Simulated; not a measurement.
# C₄H₆O: a spread of methods and bases, part 2 of 2

Gaussian basis; the settings change from run to run. Earlier steps stand in the parts before.

### Step 7. r2SCAN0/cc-pVTZ-DK

File in.yaml:

```yaml
crystal:
  periodic: [false, false, false]
  atoms:
    - {symbol: C, position_ang: [-0.883230, 1.596293, -1.107377]}
    - {symbol: C, position_ang: [-0.377123, 0.531640, -0.553974]}
    - {symbol: C, position_ang: [0.132254, -0.536251, 0.003464]}
    - {symbol: C, position_ang: [0.759311, -0.565469, 1.352880]}
    - {symbol: O, position_ang: [0.148637, -1.767590, -0.596503]}
    - {symbol: H, position_ang: [-1.927309, 1.870978, -0.972450]}
    - {symbol: H, position_ang: [-0.283748, 2.260268, -1.726716]}
    - {symbol: H, position_ang: [1.797756, -0.899080, 1.274956]}
    - {symbol: H, position_ang: [0.734326, 0.420470, 1.813107]}
    - {symbol: H, position_ang: [0.230344, -1.275021, 1.995101]}
    - {symbol: H, position_ang: [-0.265720, -1.693338, -1.461889]}
basis:
  gaussian: {orbitals: cc-pVTZ-DK}
hamiltonian: {xc: {name: r2SCAN0}}
output: {forces: true}
```

On the command line:

```
> dft run in.yaml --threads 4 --pin off --events-out ev --progress --plain --max-ram 10444MiB
```

Standard output (excerpt; [...] marks lines left out):

```text
Functional definition: r2SCAN0
  name "r2SCAN0"
  cite "Bursch, Neugebauer, Ehlert & Grimme, J. Chem. Phys. 156, 134105 (2022) doi:10.1063/5.0086040"
  cite "Furness, Kaplan, Ning, Perdew & Sun, J. Phys. Chem. Lett. 11, 8208 (2020) doi:10.1021/acs.jpclett.0c02405"
  cite "Furness, Kaplan, Ning, Perdew & Sun, J. Phys. Chem. Lett. 11, 9248 (2020) doi:10.1021/acs.jpclett.0c03077"
  parent r2scan
[...]
1223 factors; their error is unknown
[...]
mean field -6292.01926920 eV, -231.2274432593 hartree, gradient 1.1e-5 eV, S^2 0.000000; 0 other end points of the search recorded, 0 dependent functions left out
[...]
reference -6292.01927801 eV, -231.2274435832 hartree; 19, 19 occupied and 215, 215 virtual orbitals, 1223 factors
Total energy: -6292.01927801 eV, -231.2274435832 hartree
Relativity: scalar
Atom 0 at    -0.883230     1.596293    -1.107377 Å, force     0.036177    -0.081975     0.036474 eV/Å
Atom 1 at    -0.377123     0.531640    -0.553974 Å, force     0.002081    -0.004151     0.000170 eV/Å
Atom 2 at     0.132254    -0.536251     0.003464 Å, force    -0.086957     0.160272    -0.106036 eV/Å
Atom 3 at     0.759311    -0.565469     1.352880 Å, force     0.038381    -0.000288     0.084615 eV/Å
Atom 4 at     0.148637    -1.767590    -0.596503 Å, force    -0.123306     0.124071    -0.207030 eV/Å
Atom 5 at    -1.927309     1.870978    -0.972450 Å, force     0.181812    -0.055900    -0.015854 eV/Å
Atom 6 at    -0.283748     2.260268    -1.726716 Å, force    -0.096297    -0.122649     0.111774 eV/Å
Atom 7 at     1.797756    -0.899080     1.274956 Å, force    -0.178265     0.048050     0.003264 eV/Å
Atom 8 at     0.734326     0.420470     1.813107 Å, force     0.002434    -0.173256    -0.085909 eV/Å
Atom 9 at     0.230344    -1.275021     1.995101 Å, force     0.086610     0.112100    -0.118441 eV/Å
Atom 10 at    -0.265720    -1.693338    -1.461889 Å, force     0.137330    -0.006275     0.296974 eV/Å
Dipole moment:    -0.058630     0.093660    -0.080208 e Å
```

It took 3.5 s on 4 threads of Intel Xeon at 2.60GHz, shared host; peak memory 0.6 GiB.

Largest force 0.327 eV/Å, dipole 0.66 D.

### Step 8. revPBE/pcseg-2

This run has multiplicity 3, relativity set to scalar, high accuracy.

Edit in.yaml of step 7 so:

```diff
@@ -15,4 +15,5 @@
 basis:
-  gaussian: {orbitals: cc-pVTZ-DK}
-hamiltonian: {xc: {name: r2SCAN0}}
-output: {forces: true}
+  gaussian: {orbitals: pcseg-2}
+magnetization: {spin_polarized: true, initial_magnetization: 2}
+hamiltonian: {xc: {name: revPBE}, pseudopotentials: {relativity: scalar}}
+accuracy: high
```

The command is unchanged.

Standard output (excerpt; [...] marks lines left out):

```text
Functional definition: revPBE
  name "revPBE"
  cite "Zhang & Yang, Phys. Rev. Lett. 80, 890 (1998) doi:10.1103/PhysRevLett.80.890"
  cite "Perdew, Burke & Ernzerhof, Phys. Rev. Lett. 77, 3865 (1996) doi:10.1103/PhysRevLett.77.3865"
[...]
4290 factors; integrals over basis functions are off by at most 2.5e-8 eV
[...]
mean field -6290.86915874 eV, -231.1851774794 hartree, gradient 6.8e-8 eV, S^2 2.003320; 8 other end points of the search recorded, 0 dependent functions left out
reference -6290.86916510 eV, -231.1851777133 hartree; 20, 18 occupied and 214, 216 virtual orbitals, 4290 factors
Total energy: -6290.86916510 eV, -231.1851777133 hartree
Relativity: scalar
```

It took 17 s on 4 threads of Intel Xeon at 2.60GHz, shared host; peak memory 1.6 GiB.

⟨S²⟩ 2.003.

### Step 9. r2SCANh/x2c-TZVPPall

Options: high accuracy, the search for lower states set to off.

Edit in.yaml of step 8 so:

```diff
@@ -15,5 +15,6 @@
 basis:
-  gaussian: {orbitals: pcseg-2}
-magnetization: {spin_polarized: true, initial_magnetization: 2}
-hamiltonian: {xc: {name: revPBE}, pseudopotentials: {relativity: scalar}}
+  gaussian: {orbitals: x2c-TZVPPall}
+hamiltonian: {xc: {name: r2SCANh}}
 accuracy: high
+scf: {lower_state_search: off}
+output: {forces: true}
```

The command is unchanged.

Standard output (excerpt; [...] marks lines left out):

```text
Functional definition: r2SCANh
  name "r2SCANh"
  cite "Bursch, Neugebauer, Ehlert & Grimme, J. Chem. Phys. 156, 134105 (2022) doi:10.1063/5.0086040"
  cite "Furness, Kaplan, Ning, Perdew & Sun, J. Phys. Chem. Lett. 11, 8208 (2020) doi:10.1021/acs.jpclett.0c02405"
  cite "Furness, Kaplan, Ning, Perdew & Sun, J. Phys. Chem. Lett. 11, 9248 (2020) doi:10.1021/acs.jpclett.0c03077"
  parent r2scan
[...]
4232 factors; integrals over basis functions are off by at most 6.0e-8 eV
[...]
mean field -6292.71975711 eV, -231.2531857150 hartree, gradient 3.2e-8 eV, S^2 0.000000; 0 other end points of the search recorded, 0 dependent functions left out
[...]
reference -6292.71975796 eV, -231.2531857465 hartree; 19, 19 occupied and 220, 220 virtual orbitals, 4232 factors
Total energy: -6292.71975796 eV, -231.2531857465 hartree
Relativity: scalar
[...]
Atom 2 at     0.132254    -0.536251     0.003464 Å, force    -0.026839     0.199636     0.045253 eV/Å
Atom 3 at     0.759311    -0.565469     1.352880 Å, force     0.040010    -0.011513     0.082382 eV/Å
Atom 4 at     0.148637    -1.767590    -0.596503 Å, force    -0.030913    -0.151276    -0.147717 eV/Å
Atom 5 at    -1.927309     1.870978    -0.972450 Å, force     0.069676    -0.012000    -0.011542 eV/Å
Atom 6 at    -0.283748     2.260268    -1.726716 Å, force    -0.044669    -0.039946     0.040930 eV/Å
Atom 7 at     1.797756    -0.899080     1.274956 Å, force    -0.078656     0.018468     0.006630 eV/Å
Atom 8 at     0.734326     0.420470     1.813107 Å, force     0.002360    -0.087765    -0.041448 eV/Å
Atom 9 at     0.230344    -1.275021     1.995101 Å, force     0.042831     0.048105    -0.049172 eV/Å
Atom 10 at    -0.265720    -1.693338    -1.461889 Å, force     0.049381     0.000792     0.108816 eV/Å
Dipole moment:    -0.056425     0.090699    -0.076929 e Å
Checks for a lower state left out: stability, starts, cluster_reference, orbital_swaps, neighbouring_geometries, increment
```

It took 13 s on 4 threads of Intel Xeon at 2.60GHz, shared host; peak memory 1.5 GiB.

Largest force 0.214 eV/Å, dipole 0.63 D.

### Step 10. B2PLYP/cc-pVDZ

This run has charge +1, multiplicity 2, atoms shaken by 0.08 Å, a point charge of 1.00 e beside it.

File in.yaml:

```yaml
crystal:
  periodic: [false, false, false]
  atoms:
    - {symbol: C, position_ang: [-0.996129, 1.615055, -1.168829]}
    - {symbol: C, position_ang: [-0.278381, 0.546881, -0.529497]}
    - {symbol: C, position_ang: [0.068347, -0.440264, -0.074873]}
    - {symbol: C, position_ang: [0.827102, -0.628450, 1.414148]}
    - {symbol: O, position_ang: [0.067377, -1.854060, -0.539778]}
    - {symbol: H, position_ang: [-2.011141, 1.605922, -0.956297]}
    - {symbol: H, position_ang: [-0.299342, 2.167588, -1.738248]}
    - {symbol: H, position_ang: [1.805230, -0.866201, 1.355772]}
    - {symbol: H, position_ang: [0.732209, 0.307479, 1.801388]}
    - {symbol: H, position_ang: [0.192451, -1.401267, 2.007608]}
    - {symbol: H, position_ang: [-0.159086, -1.615191, -1.557835]}
basis:
  gaussian: {orbitals: cc-pVDZ, point_charges: [{charge: 1.00, position_ang: [4.336, -0.701, 0.269]}]}
total_charge: 1
magnetization: {spin_polarized: true, initial_magnetization: 1}
hamiltonian: {xc: {name: B2PLYP}}
output: {forces: true}
```

The command is unchanged.

Standard output (excerpt; [...] marks lines left out):

```text
Functional definition: B2PLYP
  name "B2PLYP"
  cite "Grimme, J. Chem. Phys. 124, 034108 (2006) doi:10.1063/1.2148954"
  cite "Becke, Phys. Rev. A 38, 3098 (1988) doi:10.1103/PhysRevA.38.3098"
  cite "Lee, Yang & Parr, Phys. Rev. B 37, 785 (1988) doi:10.1103/PhysRevB.37.785"
[...]
913 factors; integrals over basis functions are off by at most 1.5e-3 eV
[...]
mean field -6263.10895825 eV, -230.1650089278 hartree, gradient 6.9e-6 eV, S^2 0.764094; 2 other end points of the search recorded, 0 dependent functions left out
5 core orbitals not correlated: weight in the atoms' cores, before any rotation towards them, 1.000 or more for the frozen orbitals, at most 0.000 for the correlated occupied ones
reference -6263.10909742 eV, -230.1650140423 hartree; 14, 13 occupied and 81, 82 virtual orbitals, 913 factors
second order -23.00930212 eV of doubles, -0.00000000 eV of singles
[...]
Atom 1 at    -0.278381     0.546881    -0.529497 Å, force    -6.738072    14.640357    -7.252538 eV/Å
Atom 2 at     0.068347    -0.440264    -0.074873 Å, force     7.025380   -18.049628     8.521134 eV/Å
Atom 3 at     0.827102    -0.628450     1.414148 Å, force    -5.613830    -1.210886    -1.048800 eV/Å
Atom 4 at     0.067377    -1.854060    -0.539778 Å, force    -0.998542     4.144498    -3.289372 eV/Å
Atom 5 at    -2.011141     1.605922    -0.956297 Å, force    -2.517537     0.734790    -0.183098 eV/Å
Atom 6 at    -0.299342     2.167588    -1.738248 Å, force    -0.137713     1.863376    -1.139602 eV/Å
Atom 7 at     1.805230    -0.866201     1.355772 Å, force     3.621993    -1.343307    -0.869141 eV/Å
Atom 8 at     0.732209     0.307479     1.801388 Å, force    -0.273559     2.992905     1.984689 eV/Å
Atom 9 at     0.192451    -1.401267     2.007608 Å, force     0.943294     1.136751    -1.241095 eV/Å
Atom 10 at    -0.159086    -1.615191    -1.557835 Å, force     0.449252    -1.805221     2.735740 eV/Å
Dipole moment:    -0.556511     0.856422    -0.440954 e Å
```

Wall time 5 s (4 threads of Intel Xeon at 2.60GHz, shared host).

Largest force 21.160 eV/Å, ⟨S²⟩ 0.764.

### Step 11. All runs side by side

| level | charge | multiplicity | geometry | functions | energy (eV) | time |
| --- | --- | --- | --- | --- | --- | --- |
| HSE06/def2-SVP | 1 | 2 | relaxed | 100 | -6270.273 | 1.4 s |
| LC-wPBE/def2-SVPD | 0 | 1 | relaxed | 151 | -6282.738 | 1.5 s |
| HSE06/def2-TZVP | 0 | 1 | relaxed | 191 | -6285.906 | 2 s |
| HSE06/cc-pVTZ-DK | 0 | 1 | relaxed | 234 | -6288.690 | 2.2 s |
| PBE0/def2-mTZVPP | 0 | 1 | relaxed | 130 | -6286.012 | 3 s |
| r2SCAN0/cc-pVTZ-DK | 0 | 1 | relaxed | 234 | -6292.019 | 3.5 s |
| revPBE/pcseg-2 | 0 | 3 | relaxed | 234 | -6290.869 | 17 s |
| r2SCANh/x2c-TZVPPall | 0 | 1 | relaxed | 239 | -6292.720 | 13 s |
| B2PLYP/cc-pVDZ | 1 | 2 | shaken, point charge | 100 | -6269.322 | 5 s |

### Step 12. What came out

What follows sums up all 2 parts.

| quantity | value |
| --- | --- |
| runs | 9 |
| quickest | HSE06/def2-SVP, 1.4 s |
| slowest | revPBE/pcseg-2, 17 s |
| spread of total energies, same state and geometry | 10.0 eV |
| dipole, same state and geometry | 0.63 to 0.89 D |

What this shows: Run time spans a factor of 12, from HSE06/def2-SVP to revPBE/pcseg-2. The jobs differ in tasks and options as well as level. Total energies at one charge and spin differ by 10 eV between levels, so only differences within one level mean anything. At the PBE0-D4/def2-TZVP geometry and in the same state, the sound runs without point charges leave forces up to 0.35 eV/Å (LC-wPBE/def2-SVPD). At that geometry and state the dipole changes by 41 % between the lowest and highest value.
